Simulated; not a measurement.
**H₂O (triplet): one geometry, many settings at distance H1–H2 along a hydrogen transfer = 0.892 Å**

What do other methods and options give for H₂O (triplet) at this geometry, and how long do they take?

The runs use an electronic-structure code, Gaussian basis; the settings change from run to run.

4 further runs of the same task are left out: 4 that didn't finish.

## Step 1: The system

The geometry derives from fragments relaxed apart (PBE0/def2-TZVP) and kept rigid, so it is no stationary point. A hydrogen atom is moved between rigid fragments.

3 atoms, charge 0, spin multiplicity 3.

Atoms are counted from 1 here; the program's logs count them from 0.

No contacts short enough for the rule that draws bonds.

## Step 2: MP2 on UHF/6-31G

Contents of in.yaml:

```yaml
crystal:
  periodic: [false, false, false]
  atoms:
    - {symbol: H, position_ang: [0.000000, 0.000000, -1.047000]}
    - {symbol: H, position_ang: [0.000000, 0.000000, -0.155000]}
    - {symbol: O, position_ang: [0.000000, 0.000000, 1.202000]}
basis:
  gaussian: {orbitals: 6-31G}
magnetization: {spin_polarized: true, initial_magnetization: 2}
correlation: {method: mp2, electrons: outside_noble_gas}
output: {forces: true}
```

Launch:

```sh
$ dft run in.yaml --threads 1 --pin off --events-out ev --progress --plain --max-ram 2393MiB
```

The log of the run:

```text
Functional definition: HF
  name "HF"
  cite "Fock, Z. Phys. 61, 126 (1930) doi:10.1007/BF01340294"
  parent pbe
  exchange = exact_x
  correlation = 0
139 factors; integrals over basis functions are off by at most 9.8e-4 eV
mean field evaluation 1: about -2063.4010 eV, gradient 7.8e0 eV
mean field evaluation 2: about -2063.4049 eV, gradient 7.8e0 eV
mean field evaluation 4: about -2064.2262 eV, gradient 1.6e0 eV
mean field evaluation 8: about -2064.2724 eV, gradient 1.4e-3 eV
mean field evaluation 16: about -2063.6873 eV, gradient 1.4e-2 eV
mean field evaluation 32: about -2063.7181 eV, gradient 4.5e-1 eV
mean field -2064.27237915 eV, -75.8606107198 hartree, gradient 1.9e-6 eV, S^2 2.039435; 8 other end points of the search recorded, 0 dependent functions left out
1 core orbitals not correlated: weight in the atoms' cores, before any rotation towards them, 1.000 or more for the frozen orbitals, at most 0.000 for the correlated occupied ones
reference -2064.27237915 eV, -75.8606107198 hartree; 5, 3 occupied and 7, 9 virtual orbitals, 139 factors
second order -2.03769681 eV of doubles, -0.00000000 eV of singles
the calculation of the forces begins
Total energy: -2066.31007597 eV, -75.9354946965 hartree
Atom 0 at     0.000000     0.000000    -1.047000 Å, force    -0.000000     0.000000     2.024474 eV/Å
Atom 1 at     0.000000     0.000000    -0.155000 Å, force     0.000000    -0.000000    -3.415749 eV/Å
Atom 2 at     0.000000     0.000000     1.202000 Å, force    -0.000000     0.000000     1.391275 eV/Å
Dipole moment:     0.000000     0.000000    -0.120258 e Å
```

Wall time 0.12 s (1 thread of Arm Neoverse V1, shared host).

From the report: ⟨S²⟩ of the determinant 2.039 (pure triplet: 2.00).

## Step 3: HF/def2-mTZVP

Changes to in.yaml since step 2:

```diff
@@ -7,5 +7,5 @@
 basis:
-  gaussian: {orbitals: 6-31G}
+  gaussian: {orbitals: def2-mTZVP, point_charges: [{charge: -1.00, position_ang: [4.044, -0.331, 0.190]}]}
 magnetization: {spin_polarized: true, initial_magnetization: 2}
-correlation: {method: mp2, electrons: outside_noble_gas}
-output: {forces: true}
+hamiltonian: {xc: hf}
+output: {orbitals: {seedname: orbitals}}
```

Launched as before.

The log of the run:

```text
Functional definition: HF
  name "HF"
  cite "Fock, Z. Phys. 61, 126 (1930) doi:10.1007/BF01340294"
  parent pbe
  exchange = exact_x
  correlation = 0
283 factors; their error is unknown
mean field evaluation 1: about -2064.4178 eV, gradient 9.1e0 eV
mean field evaluation 2: about -2065.1347 eV, gradient 3.8e0 eV
mean field evaluation 4: about -2065.3331 eV, gradient 6.8e-1 eV
mean field evaluation 8: about -2065.3724 eV, gradient 1.3e-1 eV
mean field evaluation 16: about -2064.4469 eV, gradient 9.1e0 eV
mean field evaluation 32: about -2065.3385 eV, gradient 7.9e-2 eV
mean field evaluation 64: about -2065.1975 eV, gradient 6.5e-1 eV
mean field evaluation 96: about -2065.2983 eV, gradient 3.3e-2 eV
mean field -2065.37276377 eV, -75.9010491085 hartree, gradient 9.7e-6 eV, S^2 2.049938; 2 other end points of the search recorded, 0 dependent functions left out
reference -2065.37276377 eV, -75.9010491085 hartree; 6, 4 occupied and 24, 26 virtual orbitals, 283 factors
Total energy: -2065.37276377 eV, -75.9010491085 hartree
```

Wall time 0.18 s (1 thread of Arm Neoverse V1, shared host).

From the report: ⟨S²⟩ of the determinant 2.050 (pure triplet: 2.00).

## Step 4: CCSD on UHF/pcseg-2

Contents of in.yaml:

```yaml
crystal:
  periodic: [false, false, false]
  atoms:
    - {symbol: H, position_ang: [0.000000, 0.000000, -1.047000]}
    - {symbol: H, position_ang: [0.000000, 0.000000, -0.155000]}
    - {symbol: O, position_ang: [0.000000, 0.000000, 1.202000]}
basis:
  gaussian: {orbitals: pcseg-2}
magnetization: {spin_polarized: true, initial_magnetization: 2}
correlation: {method: ccsd, electrons: outside_noble_gas}
scf: {lower_state_search: light}
```

The command is unchanged.

The log of the run, shortened:

```text
Functional definition: HF
  name "HF"
  cite "Fock, Z. Phys. 61, 126 (1930) doi:10.1007/BF01340294"
  parent pbe
[...]
334 factors; integrals over basis functions are off by at most 9.0e-4 eV
[...]
mean field -2065.37817698 eV, -75.9012480404 hartree, gradient 4.9e-6 eV, S^2 2.046180; 8 other end points of the search recorded, 0 dependent functions left out
determinant -2065.37817698 eV, -75.9012480404 hartree, with singles and doubles -2071.17102954 eV, -76.1141314454 hartree
determinant -2064.78591906 eV, -75.8794829633 hartree, with singles and doubles -2070.28657528 eV, -76.0816283509 hartree
1 core orbitals not correlated: weight in the atoms' cores, before any rotation towards them, 1.000 or more for the frozen orbitals, at most 0.000 for the correlated occupied ones
reference -2065.37817698 eV, -75.9012480404 hartree; 5, 3 occupied and 52, 54 virtual orbitals, 334 factors
second order -5.02374649 eV of doubles, -0.00000000 eV of singles
cycle   1  -5.73491350 eV  change   -5.7e-1 eV  update   1.7e-2
[...]
cycle   9  -5.76198758 eV  change   -3.9e-6 eV  update   8.9e-6
Total energy: -2071.14016456 eV, -76.1129971784 hartree
```

It took 1.4 s on 1 thread of Arm Neoverse V1, shared host.

From the report: ⟨S²⟩ of the determinant 2.046 (pure triplet: 2.00); correlation -5.7620 eV; T1 0.026; largest double amplitude 0.07.

## Step 5: CASSCF(6,4)/STO-3G

Contents of in.yaml:

```yaml
crystal:
  periodic: [false, false, false]
  atoms:
    - {symbol: H, position_ang: [0.000000, 0.000000, -1.047000]}
    - {symbol: H, position_ang: [0.000000, 0.000000, -0.155000]}
    - {symbol: O, position_ang: [0.000000, 0.000000, 1.202000]}
basis:
  gaussian: {orbitals: STO-3G}
magnetization: {spin_polarized: false, initial_magnetization: 2}
hamiltonian: {pseudopotentials: {relativity: scalar}}
correlation: {active_space: {window: {electrons: 6, orbitals: 4}}}
output: {forces: true}
```

Same command.

The log of the run, shortened:

```text
Functional definition: HF
  name "HF"
  cite "Fock, Z. Phys. 61, 126 (1930) doi:10.1007/BF01340294"
  parent pbe
[...]
89 factors; integrals over basis functions are off by at most 4.3e-6 eV
[...]
mean field -2038.24284608 eV, -74.9040430228 hartree, gradient 4.9e-7 eV, S^2 2.000000; 9 other end points of the search recorded, 0 dependent functions left out
reference -2038.24284608 eV, -74.9040430228 hartree; 6, 4 occupied and 1, 3 virtual orbitals, 89 factors
state -2038.24284608 eV, -74.9040430228 hartree
[...]
Total energy: -2038.24284608 eV, -74.9040430228 hartree
Relativity: scalar
Atom 0 at     0.000000     0.000000    -1.047000 Å, force     0.000000     0.000000     4.992179 eV/Å
Atom 1 at     0.000000     0.000000    -0.155000 Å, force    -0.000000    -0.000000    -8.091415 eV/Å
Atom 2 at     0.000000     0.000000     1.202000 Å, force     0.000000    -0.000000     3.099236 eV/Å
Dipole moment:    -0.000000    -0.000000     0.082142 e Å
```

It took 0.09 s on 1 thread of Arm Neoverse V1, shared host.

From the report: 16 determinants; active occupations 2.00, 2.00, 1.00, 1.00. With so small a space the active step adds no correlation: the energy is the mean field's.

## Step 6: NEVPT4(SD)(8,5)/6-31G

Contents of in.yaml:

```yaml
crystal:
  periodic: [false, false, false]
  atoms:
    - {symbol: H, position_ang: [0.000000, 0.000000, -1.047000]}
    - {symbol: H, position_ang: [0.000000, 0.000000, -0.155000]}
    - {symbol: O, position_ang: [0.000000, 0.000000, 1.202000]}
basis:
  gaussian: {orbitals: 6-31G}
magnetization: {spin_polarized: false, initial_magnetization: 2}
correlation: {method: fic_nevpt4_sd, electrons: outside_noble_gas, active_space: {window: {electrons: 8, orbitals: 5}, states: [{multiplicity: 3, weights: [1, 0.5, 0.5]}]}}
```

Same command.

The log of the run, shortened:

```text
Functional definition: HF
  name "HF"
  cite "Fock, Z. Phys. 61, 126 (1930) doi:10.1007/BF01340294"
  parent pbe
[...]
210 factors; integrals over basis functions are off by at most 2.5e-8 eV
[...]
mean field -2064.03592491 eV, -75.8519211868 hartree, gradient 2.1e-6 eV, S^2 2.000000; 9 other end points of the search recorded, 0 dependent functions left out
reference -2064.03592491 eV, -75.8519211868 hartree; 6, 4 occupied and 7, 9 virtual orbitals, 210 factors
state -2064.01643714 eV, -75.8512050241 hartree
state -2063.98656139 eV, -75.8501071106 hartree
state -2063.53216922 eV, -75.8334085064 hartree
state -2064.01643714 eV, -75.8512050241 hartree; corrected -2066.58731742 eV, -75.9456831319 hartree
state -2063.98656139 eV, -75.8501071106 hartree; corrected -2066.58225665 eV, -75.9454971520 hartree
state -2063.53216922 eV, -75.8334085064 hartree; corrected -2065.85036084 eV, -75.9186004771 hartree
Total energy: -2066.40181308 eV, -75.9388659732 hartree
```

It took 0.45 s on 1 thread of Arm Neoverse V1, shared host.

From the report: 6 determinants; active occupations (of the averaged states) 2.00, 2.00, 1.50, 1.25, 1.25.

## Step 7: CCSD on ROHF/6-31G*

Contents of in.yaml:

```yaml
crystal:
  periodic: [false, false, false]
  atoms:
    - {symbol: H, position_ang: [0.000000, 0.000000, -1.047000]}
    - {symbol: H, position_ang: [0.000000, 0.000000, -0.155000]}
    - {symbol: O, position_ang: [0.000000, 0.000000, 1.202000]}
basis:
  gaussian: {orbitals: "6-31G*"}
magnetization: {spin_polarized: false, initial_magnetization: 2}
correlation: {method: ccsd, electrons: outside_noble_gas}
accuracy: high
```

Same command.

The log of the run, shortened:

```text
Functional definition: HF
  name "HF"
  cite "Fock, Z. Phys. 61, 126 (1930) doi:10.1007/BF01340294"
  parent pbe
[...]
299 factors; integrals over basis functions are off by at most 6.0e-9 eV
[...]
mean field -2064.10159813 eV, -75.8543346330 hartree, gradient 2.5e-8 eV, S^2 2.000000; 9 other end points of the search recorded, 0 dependent functions left out
[...]
determinant -2064.10159813 eV, -75.8543346330 hartree, with singles and doubles -2068.49860926 eV, -76.0159218115 hartree
determinant -2063.68946287 eV, -75.8391889416 hartree, with singles and doubles -2067.61448907 eV, -75.9834309940 hartree
1 core orbitals not correlated: weight in the atoms' cores, before any rotation towards them, 1.000 or more for the frozen orbitals, at most 0.000 for the correlated occupied ones
reference -2064.10159813 eV, -75.8543346330 hartree; 5, 3 occupied and 13, 15 virtual orbitals, 299 factors
second order -3.47438287 eV of doubles, -0.15308663 eV of singles
cycle   1  -4.39704277 eV  change   -3.2e-5 eV  update   6.2e-4
[...]
cycle  17  -4.39775547 eV  change  -2.6e-10 eV  update  3.3e-10
Total energy: -2068.49935360 eV, -76.0159491655 hartree
```

Run time: 0.54 s. Hardware: 1 thread of Arm Neoverse V1, shared host.

From the report: correlation -4.3978 eV; T1 0.045; largest double amplitude 0.09.

## Step 8: MP2 on ROHF/6-31G*

Changes to in.yaml since step 7:

```diff
@@ -9,3 +9,3 @@
 magnetization: {spin_polarized: false, initial_magnetization: 2}
-correlation: {method: ccsd, electrons: outside_noble_gas}
-accuracy: high
+correlation: {method: mp2, electrons: outside_noble_gas}
+output: {forces: true}
```

Same command.

The log of the run, shortened:

```text
Functional definition: HF
  name "HF"
  cite "Fock, Z. Phys. 61, 126 (1930) doi:10.1007/BF01340294"
  parent pbe
[...]
189 factors; integrals over basis functions are off by at most 1.1e-3 eV
[...]
mean field -2064.10159103 eV, -75.8543343720 hartree, gradient 9.8e-6 eV, S^2 2.000000; 9 other end points of the search recorded, 0 dependent functions left out
[...]
1 core orbitals not correlated: weight in the atoms' cores, before any rotation towards them, 1.000 or more for the frozen orbitals, at most 0.000 for the correlated occupied ones
reference -2064.10159103 eV, -75.8543343720 hartree; 5, 3 occupied and 13, 15 virtual orbitals, 189 factors
second order -3.47436116 eV of doubles, -0.15308657 eV of singles
[...]
Total energy: -2067.72903875 eV, -75.9876406172 hartree
Atom 0 at     0.000000     0.000000    -1.047000 Å, force    -0.000000    -0.000000     2.245170 eV/Å
Atom 1 at     0.000000     0.000000    -0.155000 Å, force     0.000000     0.000000    -3.343762 eV/Å
Atom 2 at     0.000000     0.000000     1.202000 Å, force    -0.000000    -0.000000     1.098591 eV/Å
Dipole moment:     0.000000     0.000000    -0.108310 e Å
```

It took 0.21 s on 1 thread of Arm Neoverse V1, shared host.

## Step 9: CCSDT on ROHF/def2-SVP

Changes to in.yaml since step 8:

```diff
@@ -7,5 +7,4 @@
 basis:
-  gaussian: {orbitals: "6-31G*"}
+  gaussian: {orbitals: def2-SVP, fitting: {mean_field: def2-universal-jkfit}, point_charges: [{charge: -1.00, position_ang: [3.506, -0.915, -0.063]}]}
 magnetization: {spin_polarized: false, initial_magnetization: 2}
-correlation: {method: mp2, electrons: outside_noble_gas}
-output: {forces: true}
+correlation: {method: ccsdt, electrons: all}
```

The command is unchanged.

The log of the run, shortened:

```text
Functional definition: HF
  name "HF"
  cite "Fock, Z. Phys. 61, 126 (1930) doi:10.1007/BF01340294"
  parent pbe
[...]
113 factors; integrals over basis functions are off by at most 3.3e-1 eV
[...]
mean field -2062.53686739 eV, -75.7968318388 hartree, gradient 4.1e-6 eV, S^2 2.000000; 11 other end points of the search recorded, 0 dependent functions left out
[...]
determinant -2062.53686739 eV, -75.7968318388 hartree, with singles and doubles -2067.42093930 eV, -75.9763181711 hartree
determinant -2062.45362354 eV, -75.7937726838 hartree, with singles and doubles -2067.33711273 eV, -75.9732376013 hartree
determinant -2062.13867972 eV, -75.7821987117 hartree, with singles and doubles -2066.62283711 eV, -75.9469884567 hartree
determinant -2062.53686739 eV, -75.7968318388 hartree, with singles and doubles -2067.42144430 eV, -75.9763367296 hartree
determinant -2062.45362354 eV, -75.7937726838 hartree, with singles and doubles -2067.33763296 eV, -75.9732567195 hartree
reference -2062.53686739 eV, -75.7968318388 hartree; 6, 4 occupied and 18, 20 virtual orbitals, 113 factors
second order -3.97021408 eV of doubles, -0.16089536 eV of singles
cycle   1  -4.61373017 eV  change   -4.8e-1 eV  update   6.2e-2
[...]
cycle  16  -4.95198589 eV  change    5.5e-7 eV  update   1.7e-7
Total energy: -2067.48885327 eV, -75.9788139635 hartree
```

Wall time 2.6 s (1 thread of Arm Neoverse V1, shared host).

From the report: correlation -4.9520 eV; T1 0.039; largest double amplitude 0.07.

## Step 10: All runs side by side

Where basis and cores are those of an earlier FCI/6-31G run (-2066.8493 eV), and the state is the same kind, the miss against it is given.

```csv
level,correlated,functions,energy (eV),from FCI (meV),time
MP2 on UHF/6-31G,outside noble gas,13,-2066.3101,539.2,0.12 s
HF/def2-mTZVP (beside a point charge),,30,-2065.3728,,0.18 s
CCSD on UHF/pcseg-2,outside noble gas,58,-2071.1402,,1.4 s
"CASSCF(6,4)/STO-3G (relativity set)",,7,-2038.2428,,0.09 s
"NEVPT4(SD)(8,5)/6-31G (mean of several states)",outside noble gas,13,-2066.4018,,0.45 s
CCSD on ROHF/6-31G*,outside noble gas,19,-2068.4994,,0.54 s
MP2 on ROHF/6-31G*,outside noble gas,19,-2067.7290,,0.21 s
CCSDT on ROHF/def2-SVP (beside a point charge),all,24,-2067.4889,,2.6 s
```

## Step 11: What came out

| quantity | value |
| --- | --- |
| runs | 8 |
| quickest | CASSCF(6,4)/STO-3G (relativity set), 0.09 s |
| slowest | CCSDT on ROHF/def2-SVP (beside a point charge), 2.6 s |

In words: Total energies in different bases, with other cores or another treatment of relativity can't be set against each other. CCSDT on ROHF/def2-SVP (beside a point charge) took 28 times as long as CASSCF(6,4)/STO-3G (relativity set); the jobs differ in more than the method.
